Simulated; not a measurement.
bcc Mo, treated with r²SCAN (plane waves, PAW).

Settings: plane-wave cutoff 600 eV, 28×28×28 k mesh, Fermi–Dirac smearing of 0.089 eV (width set automatically), no spin polarisation, scalar-relativistic PAW data made under PBE.

Computed at the level's own relaxed cell.

```xyz
1
Lattice="-1.5755 1.5755 1.5755 1.5755 -1.5755 1.5755 1.5755 1.5755 -1.5755" Properties=species:S:1:pos:R:3 pbc="T T T"
Mo     0.0000     0.0000     0.0000
```

**Question.** Give the elastic tensor (Voigt notation, GPa, ions relaxed, in the Cartesian axes of the cell as printed).

**Answer.** 
```
  488.5   163.8   163.8     0.0     0.0     0.0
  163.8   488.5   163.8     0.0     0.0     0.0
  163.8   163.8   488.5     0.0     0.0     0.0
    0.0     0.0     0.0   104.4     0.0     0.0
    0.0     0.0     0.0     0.0   104.4     0.0
    0.0     0.0     0.0     0.0     0.0   104.4
```

Measured, for comparison: elastic constant C11 478 GPa, elastic constant C12 160 GPa, elastic constant C44 112 GPa (0 K, 300 K values taken to 0 K by the source's computed thermal shift; zero-point effects included; as tabulated in Gong and Corso (2024), arXiv:2406.16634). Computed less measured: elastic constant C11 +2 %, elastic constant C12 +2 %, elastic constant C44 -7 %.

Note: shear constants of such metals converge slowly with the k mesh.

The program is a quantum-chemistry and plane-wave code.
